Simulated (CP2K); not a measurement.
**AlCl (SMILES [Al][Cl]): PBE/aug-cc-pVTZ**

Aim: the energy change on altering one bond length of AlCl at PBE/aug-cc-pVTZ, from 2 runs. 

Program for the calculation: CP2K 2026.2.

3 further runs of the same task are left out: 3 that didn't finish.

**Experimental background.**

For the free AlCl molecule, ultraviolet absorption in laser-ablated gas cooled by helium puts the A¹Π(v′=0) ← X¹Σ⁺(v=0) Q branch of Al³⁵Cl, a peak of overlapping lines, at 38237.4877 ± 0.0005 cm⁻¹ [1]. Laser-induced fluorescence in a cryogenic buffer-gas beam used the same Q transitions, at a nominal wavelength of 261.5 nm [2]. A Dunham fit to the absorption data, which cover only the 0–0 and 1–1 bands, gives a minimum-to-minimum energy Tₑ of 38253.22 ± 0.02 cm⁻¹ [1]. The Q-branch peak lies about 16 cm⁻¹ below this, chiefly because the zero-point energy is smaller in the A state.

For the A state, the fit gives harmonic frequencies ωₑ of 452.54 ± 0.05 cm⁻¹ (Al³⁵Cl) and 447.19 ± 0.05 cm⁻¹ (Al³⁷Cl) [1]; anharmonicity puts the fundamentals about 11 cm⁻¹ lower. The rotational constants Bₑ are 0.24535 ± 0.00002 and 0.23958 ± 0.00002 cm⁻¹, respectively [1]. The equilibrium bond length is reported as 2.1220 Å [1], but Bₑ implies a bond about 0.002 Å longer, so the third decimal is doubtful.

For the a³Π₁ state, two experimental Tₑ values quoted from earlier work are 24593.84 and 24855.46 cm⁻¹ [1]. Their difference is close to the zero-point energy of the triplet state, so the higher value may refer to its v=0 level, counted from the ground-state minimum, rather than to its own minimum. The same two experiments give a³Π₁–a³Π₀ splittings of 65.84 and 62.36 cm⁻¹, and a³Π₂–a³Π₁ splittings of 64.16 and 64.29 cm⁻¹ [1]; the spread is thus much larger for the lower interval.

Sources

[1] "Spectroscopy on the $A^1\Pi \leftarrow X^1\Sigma^+$ Transition of Buffer-Gas Cooled AlCl" (2021, arXiv:2105.01211)
[2] "Low Duty Cycle Pulsed UV Technique for Spectroscopy of Aluminum Monochloride" (2024, arXiv:2406.03483)

This is context; the session makes no direct comparison.

## (1) The system as given

AlCl has 2 atoms, charge 0, and is taken as a singlet. As SMILES, `[Al][Cl]`. The bond length is the measured one.

Bond lengths: Al1–Cl2 2.130 Å.

## (2) A single-point energy at PBE/aug-cc-pVTZ

calc.inp

```
&GLOBAL
  PROJECT calc
  RUN_TYPE ENERGY
  PRINT_LEVEL MEDIUM
&END

&FORCE_EVAL
  METHOD Quickstep
  &DFT
    BASIS_SET_FILE_NAME ./aug_cc_pvtz.basis
    POTENTIAL_FILE_NAME POTENTIAL
    CHARGE 0
    MULTIPLICITY 1
    &QS
      METHOD GAPW
      EPS_DEFAULT 1.0E-10
    &END
    &MGRID
      CUTOFF 280
      REL_CUTOFF 50
      NGRIDS 4
    &END
    &POISSON
      PERIODIC NONE
      POISSON_SOLVER MULTIPOLE
    &END
    &SCF
      SCF_GUESS ATOMIC
      EPS_SCF 1.0E-06
      MAX_SCF 40
      &OT ON
        MINIMIZER CG
        PRECONDITIONER FULL_SINGLE_INVERSE
        LINESEARCH 3PNT
      &END
      &OUTER_SCF
        EPS_SCF 1.0E-06
        MAX_SCF 10
      &END
    &END
    &XC
      &XC_FUNCTIONAL
        &GGA_X_PBE
        &END
        &GGA_C_PBE
        &END
      &END
    &END
    &PRINT
      &MOMENTS
        PERIODIC F
        REFERENCE COM
        MAX_MOMENT 1
      &END
      &MO_CUBES
        NLUMO 1
        NHOMO -1
        WRITE_CUBE F
      &END
      &LOWDIN ON
      &END
      &HIRSHFELD OFF
      &END
      &MO_MOLDEN ON
        NDIGITS 8
        NLUMO 1
      &END
    &END
  &END
  &SUBSYS
    &CELL
      ABC [angstrom] 8.6 8.6 10.7
      PERIODIC NONE
    &END
    &COORD
      UNIT bohr
      Al     0.0000000     0.0000000     0.0000000
      Cl     0.0000000     0.0000000     4.0253302
    &END
    &TOPOLOGY
      &CENTER_COORDINATES
      &END
    &END
    &KIND Al
      BASIS_SET aug-cc-pVTZ
      POTENTIAL ALL
      LEBEDEV_GRID 194
      RADIAL_GRID 100
    &END
    &KIND Cl
      BASIS_SET aug-cc-pVTZ
      POTENTIAL ALL
      LEBEDEV_GRID 194
      RADIAL_GRID 100
    &END
  &END
&END
```

Command:

```console
$ OMP_NUM_THREADS=1 cp2k.psmp calc.inp > calc.out
```

Log:

```text
CP2K| version string:                                       CP2K version 2026.2
 CP2K| Input file name                                                  calc.inp

 GLOBAL| Basis set file name                                 ./aug_cc_pvtz.basis
 GLOBAL| Potential file name                                           POTENTIAL
 GLOBAL| Coordinate file name                                      __STD_INPUT__
 GLOBAL| Method name                                                        CP2K
 GLOBAL| Project name                                                       calc
 GLOBAL| Run type                                                         ENERGY
 GLOBAL| FFT library                                                       FFTW3
 GLOBAL| Diagonalization library                                       ScaLAPACK
 GLOBAL| Global print level                                               MEDIUM
 GLOBAL| Total number of message passing processes                             1
 GLOBAL| Number of threads for this process                                    1
 GLOBAL| CPU model name                                                  UNKNOWN

 CELL| Volume [angstrom^3]:                                           791.372000
 CELL| Vector a [angstrom]:       8.600     0.000     0.000   |a| =     8.600000
 CELL| Vector b [angstrom]:       0.000     8.600     0.000   |b| =     8.600000
 CELL| Vector c [angstrom]:       0.000     0.000    10.700   |c| =    10.700000
 CELL| Angle (b,c), alpha [degree]:                                    90.000000
 CELL| Angle (a,c), beta  [degree]:                                    90.000000
 CELL| Angle (a,b), gamma [degree]:                                    90.000000
 CELL| Numerically orthorhombic:                                             YES
 CELL| Periodicity                                                          NONE

 GENERATE|  Preliminary Number of Bonds generated:                             0
 GENERATE|  Achieved consistency in connectivity generation.

 PW_GRID| Information for grid number                                          1
 PW_GRID| Cutoff [a.u.]                                                     27.8
 PW_GRID| spherical cutoff:                                                   NO
 PW_GRID|   Bounds   1              0      49                Points:          50
 PW_GRID|   Bounds   2              0      49                Points:          50
 PW_GRID|   Bounds   3              0      49                Points:          50
 PW_GRID| Volume element (a.u.^3)  0.4272E-01     Volume (a.u.^3)      5340.4430
 PW_GRID| Grid span                                                    HALFSPACE

 DFT| Spin restricted Kohn-Sham (RKS) calculation                            RKS
 DFT| Multiplicity                                                             1
 DFT| Number of spin states                                                    1
 DFT| Charge                                                                   0
 DFT| Self-interaction correction (SIC)                                       NO
 DFT| Cutoffs: density                                              1.000000E-10
 DFT|          gradient                                             1.000000E-10
 DFT|          tau                                                  1.000000E-10
 DFT|          cutoff_smoothing_range                               0.000000E+00
 DFT| XC density smoothing                                                  NONE
 DFT| XC derivatives                                                          PW

 FUNCTIONAL| GGA_X_PBE:
 FUNCTIONAL| {scale=1.000, spin-unpolarized}
 FUNCTIONAL| GGA_C_PBE:
 FUNCTIONAL| {scale=1.000, spin-unpolarized}

 QS| Method:                                                                GAPW
 QS| Density plane wave grid type                        NON-SPHERICAL FULLSPACE
 QS| Number of grid levels:                                                    4
 QS| Density cutoff [a.u.]:                                                140.0
 QS| Multi grid cutoff [a.u.]: 1) grid level                               140.0
 QS|                           2) grid level                                46.7
 QS|                           3) grid level                                15.6
 QS|                           4) grid level                                 5.2
 QS| Grid level progression factor:                                          3.0
 QS| Relative density cutoff [a.u.]:                                        25.0
 QS| Interaction thresholds: eps_pgf_orb:                                1.0E-05
 QS|                         eps_filter_matrix:                          0.0E+00
 QS|                         eps_core_charge:                            1.0E-12
 QS|                         eps_rho_gspace:                             1.0E-10
 QS|                         eps_rho_rspace:                             1.0E-10
 QS|                         eps_gvg_rspace:                             1.0E-05
 QS|                         eps_ppl:                                    1.0E-02
 QS|                         eps_ppnl:                                   1.0E-07
 QS| GAPW|      One center basis from orbital basis primitives
 QS| GAPW|                   eps_fit:                                    1.0E-04
 QS| GAPW|                   eps_iso:                                    1.0E-12
 QS| GAPW|                   eps_svd:                                    1.0E-08
 QS| GAPW|                   eps_cpc:                                    1.0E-10
 QS| GAPW|   atom-r-grid: quadrature:                                     GC_LOG
 QS| GAPW|      atom-s-grid:  max l :                                          6
[... 167 lines left out ...]
  Decoupling Energy:                                               0.0000433922
[... 25 lines left out ...]
  Decoupling Energy:                                               0.0002279206
[... 25 lines left out ...]
  Decoupling Energy:                                               0.0002723032
[... 25 lines left out ...]
  Decoupling Energy:                                               0.0000310548
[... 25 lines left out ...]
  Decoupling Energy:                                               0.0001541607
[... 25 lines left out ...]
  Decoupling Energy:                                               0.0004168435
[... 25 lines left out ...]
  Decoupling Energy:                                               0.0003193316
[... 25 lines left out ...]
  Decoupling Energy:                                               0.0002735113
[... 25 lines left out ...]
  Decoupling Energy:                                               0.0002039190
[... 38 lines left out ...]
  outer SCF iter =    1 RMS gradient =   0.51E-02 energy =       -702.3701410900
[... 35 lines left out ...]
  Decoupling Energy:                                               0.0001981166
[... 25 lines left out ...]
  Decoupling Energy:                                               0.0002293788
[... 25 lines left out ...]
  Decoupling Energy:                                               0.0002522518
[... 25 lines left out ...]
  Decoupling Energy:                                               0.0002477974
[... 25 lines left out ...]
  Decoupling Energy:                                               0.0002343135
[... 25 lines left out ...]
  Decoupling Energy:                                               0.0002213781
[... 25 lines left out ...]
  Decoupling Energy:                                               0.0002172554
[... 25 lines left out ...]
  Decoupling Energy:                                               0.0002163294
[... 25 lines left out ...]
  Decoupling Energy:                                               0.0002167730
[... 48 lines left out ...]
  Decoupling Energy:                                               0.0002172257
[... 25 lines left out ...]
  Decoupling Energy:                                               0.0002190790
[... 25 lines left out ...]
  Decoupling Energy:                                               0.0002193967
[... 25 lines left out ...]
  Decoupling Energy:                                               0.0002192188
[... 25 lines left out ...]
  Decoupling Energy:                                               0.0002189611
[... 25 lines left out ...]
  Decoupling Energy:                                               0.0002188145
[... 25 lines left out ...]
  Decoupling Energy:                                               0.0002188540
[... 25 lines left out ...]
  Decoupling Energy:                                               0.0002189928
[... 25 lines left out ...]
  Decoupling Energy:                                               0.0002191066
[... 38 lines left out ...]
  Total energy:                                              -702.38682624680712
[... 35 lines left out ...]
  Decoupling Energy:                                               0.0002192146
[... 25 lines left out ...]
  Decoupling Energy:                                               0.0002191808
[... 25 lines left out ...]
  Decoupling Energy:                                               0.0002191695
[... 25 lines left out ...]
  Decoupling Energy:                                               0.0002191601
[... 25 lines left out ...]
  Decoupling Energy:                                               0.0002191598
[... 25 lines left out ...]
  Decoupling Energy:                                               0.0002191596
[... 25 lines left out ...]
  Decoupling Energy:                                               0.0002191600
[... 25 lines left out ...]
  Decoupling Energy:                                               0.0002191615
[... 25 lines left out ...]
  Decoupling Energy:                                               0.0002191623
[... 48 lines left out ...]
  Decoupling Energy:                                               0.0002191626
[... 25 lines left out ...]
  Decoupling Energy:                                               0.0002191632
[... 25 lines left out ...]
  Decoupling Energy:                                               0.0002191633
     - OT LS       0.50E-03    0.5                     -702.3868263272
  Decoupling Energy:                                               0.0002191633
    11 OT CG       0.40E-03    1.0     0.00000107      -702.3868263272 -7.96E-13
  Decoupling Energy:                                               0.0002191633
     - OT LS       0.20E-03    0.5                     -702.3868263272
  Decoupling Energy:                                               0.0002191633
     - OT LS       0.80E-03    0.5                     -702.3868263272
  Decoupling Energy:                                               0.0002191633
    12 OT CG       0.64E-03    1.0     0.00000099      -702.3868263272 -6.82E-13

  *** SCF run converged in    12 steps ***

  Electronic density on regular grids:        -15.5188190889       14.4811809111
  Core density on regular grids:               30.0000000000        0.0000000000
  Hard and soft densities (Lebedev):          -65.8545008847      -51.3733203527
  Total Rho_soft + Rho1_hard - Rho1_soft      -29.9999996209
  Total charge density (r-space):               0.0000003791
  Total Rho_soft + Rho0_soft (g-space):         0.0000002407

  Overlap energy of the core charge distribution:               0.00000000207827
  Self energy of the core charge distribution:               -304.78469264067684
  Core Hamiltonian energy:                                   -398.60923999876513
  Hartree energy:                                              47.98639618410141
  Exchange-correlation energy:                                 -7.94534569793033

  GAPW| Exc from hard and soft atomic rho1:                   -38.57121671938866
  GAPW| local Eh = 1 center integrals:                         -0.46272745658512

  Total energy:                                              -702.38682632716632

  outer SCF iter =    5 RMS gradient =   0.99E-06 energy =       -702.3868263272
  outer SCF loop converged in   5 iterations or  506 steps

  Using OT eigensolver for additional unoccupied orbitals spin            1
  Lowest Eigenvalues of the unoccupied subspace spin            1
 -----------------------------------------------------
 OT| Eigensolver reached convergence in 47 iterations
      -0.08463574

 MO_MOLDEN| Writing      1 unoccupied orbitals to molden file

 !-----------------------------------------------------------------------------!
                     Mulliken Population Analysis

 #  Atom  Element  Kind  Atomic population                           Net charge
       1     Al       1         12.767574                              0.232426
       2     Cl       2         17.232426                             -0.232426
 # Total charge                             30.000000                  0.000000

 !-----------------------------------------------------------------------------!

 LOWDIN POPULATION ANALYSIS

 #  Atom  Element  Kind  Atomic population                           Net charge
       1     Al       1         13.004300                             -0.004300
       2     Cl       2         16.995700                              0.004300
 # Total charge                             30.000000                  0.000000

 ELECTRIC/MAGNETIC MOMENTS
  Reference Point [Bohr]              8.12582237      8.12582237     10.38312428
  Charges
    Electronic=    -30.00000000    Core=    30.00000000    Total=     0.00000000
  Dipoles are based on the traditional operator.
  Dipole moment [Debye]
    X= -0.1131183E-03 Y= -0.5577769E-04 Z= -0.1409039E+01  Total=      1.4090388

  Eigenvalues of the occupied subspace spin            1
 ---------------------------------------------
    -100.67967135    -55.43069455     -9.16469670     -6.98399522
      -6.98236875     -6.98236874     -3.96016564     -2.56460997
      -2.56460996     -2.55977072     -0.72911757     -0.36357817
      -0.28952968     -0.28952965     -0.21943499
 Fermi Energy [eV] :   -5.971130

  Using OT eigensolver for additional unoccupied orbitals spin            1
  Lowest Eigenvalues of the unoccupied subspace spin            1
 -----------------------------------------------------
 OT| Eigensolver reached convergence in 47 iterations
      -0.08463574

 HOMO - LUMO gap [eV] :    3.668074

 ENERGY| Total FORCE_EVAL ( QS ) energy [hartree]           -702.386826327166318

 MEMORY| Estimated peak process memory [MiB]                                 495

 -------------------------------------------------------------------------------
 ----                             MULTIGRID INFO                            ----
 -------------------------------------------------------------------------------
 count for grid        1:         208550          cutoff [a.u.]          140.00
 count for grid        2:          11837          cutoff [a.u.]           46.67
 count for grid        3:           8998          cutoff [a.u.]           15.56
 count for grid        4:           2699          cutoff [a.u.]            5.19
 total gridlevel count  :         232084

 -------------------------------------------------------------------------------
 -                                                                             -
 -                                T I M I N G                                  -
 -                                                                             -
 -------------------------------------------------------------------------------
 SUBROUTINE                       CALLS  ASD         SELF TIME        TOTAL TIME
                                MAXIMUM       AVERAGE  MAXIMUM  AVERAGE  MAXIMUM
 CP2K                                 1  1.0    0.012    0.012  321.958  321.958
 qs_energies                          1  2.0    0.000    0.000  321.658  321.658
 scf_env_do_scf                       1  3.0    0.001    0.001  321.107  321.107
 scf_env_do_scf_inner_loop          506  4.0    0.038    0.038  316.572  316.572
 qs_ks_update_qs_env                511  5.0    0.004    0.004  276.153  276.153
 rebuild_ks_matrix                  506  6.0    0.001    0.001  276.125  276.125
 qs_ks_build_kohn_sham_matrix       506  7.0    0.066    0.066  276.124  276.124
 qs_vxc_create                      506  8.0    0.008    0.008  153.042  153.042
 xc_rho_set_and_dset_create         506 10.0    1.021    1.021  130.818  130.818
 xc_functional_eval                5060 10.2    0.024    0.024  104.090  104.090
 libxc_lda_eval                    5060 11.2  104.028  104.028  104.065  104.065
 fft_wrap_pw1pw2                   6107  9.9    0.091    0.091  101.697  101.697
 fft_wrap_pw1pw2_140               4070 11.5    0.464    0.464   98.718   98.718
 xc_exc_calc                        334  9.0    0.911    0.911   82.217   82.217
 xc_vxc_pw_create                   172  9.0    0.698    0.698   70.818   70.818
 -------------------------------------------------------------------------------

 -------------------------------------------------------------------------------
```

Wall time 5.4 min (1 thread of Arm Neoverse V1, shared host); peak memory 0.48 GiB.

[end of part 1 of 2]
